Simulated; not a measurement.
# B₂H₄S: inputs that go wrong

Aim: try 3 inputs for B₂H₄S as typed, read how each ends, and find what has to change.

Program: an electronic-structure code, Gaussian basis. Level of theory: the settings change from run to run. These are calculated values, not measurements.

**1. The molecule**

An earlier PBE0-D4 in a triple-zeta def2 set relaxation fixed the geometry.

7 atoms, charge 0, spin multiplicity 1.

Atoms are counted from 1 here; the program's logs count them from 0.

Bond lengths: B1–S2 1.796 Å, B1–H4 1.190 Å, B1–H5 1.192 Å, S2–B3 1.796 Å, B3–H6 1.192 Å, B3–H7 1.190 Å. Angles: S2–B1–H4 120.1°, S2–B1–H5 117.1°, H4–B1–H5 122.8°, B1–S2–B3 103.4°, S2–B3–H6 117.1°, S2–B3–H7 120.1°, H6–B3–H7 122.8°.

**2. Try 1**

File in.yaml:

```yaml
crystal:
  periodic: [false, false, false]
  atoms:
    - {symbol: B, position_ang: [-2.455112, -0.218649, -0.986357]}
    - {symbol: S, position_ang: [-0.817026, 0.924906, 1.758025]}
    - {symbol: B, position_ang: [2.436269, 0.240728, 1.071991]}
    - {symbol: H, position_ang: [-1.306856, -1.156261, -2.678188]}
    - {symbol: H, position_ang: [-4.695713, 0.010082, -1.013005]}
    - {symbol: H, position_ang: [3.957523, 0.826769, 2.626231]}
    - {symbol: H, position_ang: [2.996755, -0.756075, -0.865054]}
basis:
  gaussian: {orbitals: def2-TZVP}
magnetization: {spin_polarized: true, initial_magnetization: 2}
hamiltonian: {xc: {name: CAM-B3LYP}}
scf: {lower_state_search: full}
```

On the command line:

```
$ dft run in.yaml --threads 2 --pin off --events-out ev --progress --plain --max-ram 4352MiB
```

Standard output:

```text
Functional definition: CAM-B3LYP
  name "CAM-B3LYP"
  cite "Yanai, Tew & Handy, Chem. Phys. Lett. 393, 51 (2004) doi:10.1016/j.cplett.2004.06.011"
  cite "Iikura, Tsuneda, Yanai & Hirao, J. Chem. Phys. 115, 3540 (2001) doi:10.1063/1.1383587"
  cite "Becke, Phys. Rev. A 38, 3098 (1988) doi:10.1103/PhysRevA.38.3098"
  cite "Lee, Yang & Parr, Phys. Rev. B 37, 785 (1988) doi:10.1103/PhysRevB.37.785"
  cite "Vosko, Wilk & Nusair, Can. J. Phys. 58, 1200 (1980) doi:10.1139/p80-159"
  parameter alpha = 0.19
  parameter beta = 0.46
  parameter omega = 0.33/bohr
  parameter ac = 0.81
  # Exact exchange under (alpha + beta erf(omega r))/r, Becke's under what is left of 1/r.
  exchange = (1 - alpha - beta)*b88_x + beta*b88_x_sr(omega) + alpha*exact_x + beta*exact_x_lr(omega)
  correlation = (1 - ac)*vwn5_c + ac*lyp_c
785 factors; their error is unknown
231 factors; integrals over basis functions are off by at most 3.9e-5 eV
mean field evaluation 1: about -12217.9809 eV, gradient 2.9e1 eV
mean field evaluation 2: about -12132.2438 eV, gradient 6.8e1 eV
mean field evaluation 4: about -12229.7426 eV, gradient 3.1e0 eV
mean field evaluation 8: about -12230.4020 eV, gradient 8.0e-1 eV
mean field evaluation 16: about -12217.9809 eV, gradient 2.9e1 eV
mean field evaluation 32: about -12231.7200 eV, gradient 2.0e-5 eV
mean field evaluation 64: about -12231.6051 eV, gradient 1.8e0 eV
mean field evaluation 96: about -12232.0537 eV, gradient 2.3e-2 eV
mean field evaluation 128: about -12228.6246 eV, gradient 7.3e0 eV
mean field evaluation 160: about -12205.6879 eV, gradient 3.0e1 eV
mean field evaluation 192: about -12203.1323 eV, gradient 3.9e1 eV
mean field evaluation 224: about -12202.4222 eV, gradient 4.1e1 eV
mean field evaluation 256: about -12215.0783 eV, gradient 4.0e1 eV
mean field evaluation 288: about -12231.2006 eV, gradient 1.9e0 eV
mean field evaluation 320: about -12232.0541 eV, gradient 5.7e-4 eV
mean field evaluation 352: about -12230.9416 eV, gradient 8.5e-2 eV
mean field evaluation 384: about -12230.9214 eV, gradient 3.1e-1 eV
mean field -12232.05411660 eV, -449.5196976009 hartree, gradient 8.9e-6 eV, S^2 3.480986; 12 other end points of the search recorded, 0 dependent functions left out
reference -12232.05428140 eV, -449.5197036571 hartree; 16, 14 occupied and 107, 109 virtual orbitals, 785 factors
Total energy: -12232.05428140 eV, -449.5197036571 hartree
```

Wall time 50 s (2 threads of Arm Neoverse V1, shared host); peak memory 0.33 GiB.

**Diagnosis.** It ended without an error, which proves nothing about the input. The coordinates are in bohr but typed as ångström. The shortest distance is 2.25 Å (B1–H4), against 1.19 Å in the relaxed molecule. It also asks for charge 0 and multiplicity 3, another species or state than the molecule above. Its energy is no property of the relaxed molecule. To mend it, take the coordinates from the file in ångström, and set charge and spin to those of the species named.

**3. Try 2**

File in.yaml:

```yaml
crystal:
  periodic: [false, false, false]
  atoms:
    - {symbol: B, position_ang: [-2.858215, -0.254549, -1.148306]}
    - {symbol: S, position_ang: [-0.951174, 1.076765, 2.046674]}
    - {symbol: B, position_ang: [2.836278, 0.280253, 1.248000]}
    - {symbol: H, position_ang: [-1.521428, -1.346107, -3.117918]}
    - {symbol: H, position_ang: [-5.466699, 0.011737, -1.179330]}
    - {symbol: H, position_ang: [4.607306, 0.962515, 3.057430]}
    - {symbol: H, position_ang: [3.488791, -0.880215, -1.007087]}
basis:
  gaussian: {orbitals: pcseg-2, point_charges: [{charge: 1.00, position_ang: [6.849, 0.338, 0.231]}]}
hamiltonian: {xc: {name: BLYP}, dispersion: d3bj}
```

Launched as before.

Standard output:

```text
Functional definition: BLYP
  name "BLYP"
  cite "Becke, Phys. Rev. A 38, 3098 (1988) doi:10.1103/PhysRevA.38.3098"
  cite "Lee, Yang & Parr, Phys. Rev. B 37, 785 (1988) doi:10.1103/PhysRevB.37.785"
  parameter beta = 0.0042
  parameter a = 0.04918
  parameter b = 0.132
  parameter c = 0.2533
  parameter d = 0.349
  exchange = b88_x(beta = beta)
  correlation = lyp_c(a = a, b = b, c = c, d = d)
814 factors; their error is unknown
mean field evaluation 1: about -12192.7976 eV, gradient 5.4e1 eV
mean field evaluation 2: about -11703.1861 eV, gradient 2.0e2 eV
mean field evaluation 4: about -11950.2961 eV, gradient 1.5e2 eV
mean field evaluation 8: about -12226.3159 eV, gradient 2.2e1 eV
mean field evaluation 16: about -12230.3577 eV, gradient 1.2e-4 eV
mean field evaluation 32: about -12217.0299 eV, gradient 4.1e1 eV
mean field evaluation 64: about -12230.3494 eV, gradient 1.0e-1 eV
mean field evaluation 96: about -12216.9081 eV, gradient 4.6e1 eV
mean field evaluation 128: about -12230.2325 eV, gradient 1.3e0 eV
mean field -12230.35770442 eV, -449.4573556031 hartree, gradient 7.7e-6 eV, S^2 0.000000; 10 other end points of the search recorded, 0 dependent functions left out
reference -12230.35825229 eV, -449.4573757372 hartree; 15, 15 occupied and 135, 135 virtual orbitals, 814 factors
Total energy: -12230.54139364 eV, -449.4641060575 hartree
```

It took 7.5 s on 2 threads of Arm Neoverse V1, shared host.

What is wrong: It ended without an error, which proves nothing about the input. The geometry is stretched to more than twice its size. The shortest distance is 2.62 Å (B1–H4), against 1.19 Å in the relaxed molecule. Its energy is no property of the relaxed molecule. Cure: use the relaxed coordinates, and remove the point charge.

**4. Try 3**

File in.yaml:

```yaml
crystal:
  periodic: [false, false, false]
  atoms:
    - {symbol: B, position_ang: [-1.299189, -0.115704, -0.521957]}
    - {symbol: S, position_ang: [-0.432352, 0.489439, 0.930306]}
    - {symbol: B, position_ang: [1.289217, 0.127388, 0.567273]}
    - {symbol: H, position_ang: [-0.691558, -0.611867, -1.417236]}
    - {symbol: H, position_ang: [-2.484863, 0.005335, -0.536059]}
    - {symbol: H, position_ang: [2.094230, 0.437507, 1.389741]}
    - {symbol: H, position_ang: [1.585814, -0.400098, -0.457767]}
basis:
  gaussian: {orbitals: def2-TZVP, fitting: {mean_field: cc-pVTZ-jkfit}}
magnetization: {spin_polarized: true, initial_magnetization: 6}
hamiltonian: {xc: {name: BLYP}}
accuracy: high
output: {forces: true}
```

The command is unchanged.

Standard output:

```text
Functional definition: BLYP
  name "BLYP"
  cite "Becke, Phys. Rev. A 38, 3098 (1988) doi:10.1103/PhysRevA.38.3098"
  cite "Lee, Yang & Parr, Phys. Rev. B 37, 785 (1988) doi:10.1103/PhysRevB.37.785"
  parameter beta = 0.0042
  parameter a = 0.04918
  parameter b = 0.132
  parameter c = 0.2533
  parameter d = 0.349
  exchange = b88_x(beta = beta)
  correlation = lyp_c(a = a, b = b, c = c, d = d)
399 factors; integrals over basis functions are off by at most 3.0e-1 eV
mean field evaluation 1: about -12228.7474 eV, gradient 3.2e1 eV
mean field evaluation 2: about -12197.2884 eV, gradient 7.3e1 eV
mean field evaluation 4: about -12235.2226 eV, gradient 1.1e1 eV
mean field evaluation 8: about -12236.0704 eV, gradient 3.6e-1 eV
mean field evaluation 16: about -12236.0752 eV, gradient 5.3e-4 eV
mean field evaluation 32: about -12233.8455 eV, gradient 7.9e0 eV
mean field evaluation 64: about -12234.6385 eV, gradient 2.7e0 eV
mean field -12236.07523975 eV, -449.6674711512 hartree, gradient 1.7e-8 eV, S^2 12.005722; 6 other end points of the search recorded, 0 dependent functions left out
the calculation of the forces begins
reference -12236.07529076 eV, -449.6674730259 hartree; 18, 12 occupied and 105, 111 virtual orbitals, 399 factors
Total energy: -12236.07529076 eV, -449.6674730259 hartree
Atom 0 at    -1.299189    -0.115704    -0.521957 Å, force    -0.138295    -0.852885    -1.801223 eV/Å
Atom 1 at    -0.432352     0.489439     0.930306 Å, force    -2.507269     2.837424     5.324920 eV/Å
Atom 2 at     1.289217     0.127388     0.567273 Å, force     1.508404    -0.697704    -1.108558 eV/Å
Atom 3 at    -0.691558    -0.611867    -1.417236 Å, force     0.053752    -0.766602    -1.580972 eV/Å
Atom 4 at    -2.484863     0.005335    -0.536059 Å, force    -0.921375    -0.011355    -0.231148 eV/Å
Atom 5 at     2.094230     0.437507     1.389741 Å, force     0.798406     0.150765     0.492226 eV/Å
Atom 6 at     1.585814    -0.400098    -0.457767 Å, force     1.206378    -0.659643    -1.095245 eV/Å
Dipole moment:    -0.036539     0.041316     0.077611 e Å
```

Run time: 9.5 s. Hardware: 2 threads of Arm Neoverse V1, shared host.

**Diagnosis.** It ended without an error, which proves nothing about the input. The spin is set far too high for this molecule. It asks for 6 unpaired electrons; the ground state has 0. Its energy belongs to an excited spin state, not the ground state. To mend it, set initial_magnetization back to that of the ground state.

**5. Summary**

```csv
try,level,ended,cause,time
1,CAM-B3LYP/def2-TZVP,converged,the coordinates are in bohr but typed as ångström,50 s
2,BLYP/pcseg-2,converged,the geometry is stretched to more than twice its size,7.5 s
3,BLYP/def2-TZVP,converged,the spin is set far too high for this molecule,9.5 s
```

3 converged. The dangerous case is the input that converges on a wrong geometry, charge, spin, basis or grid: often only a look at the input shows it.
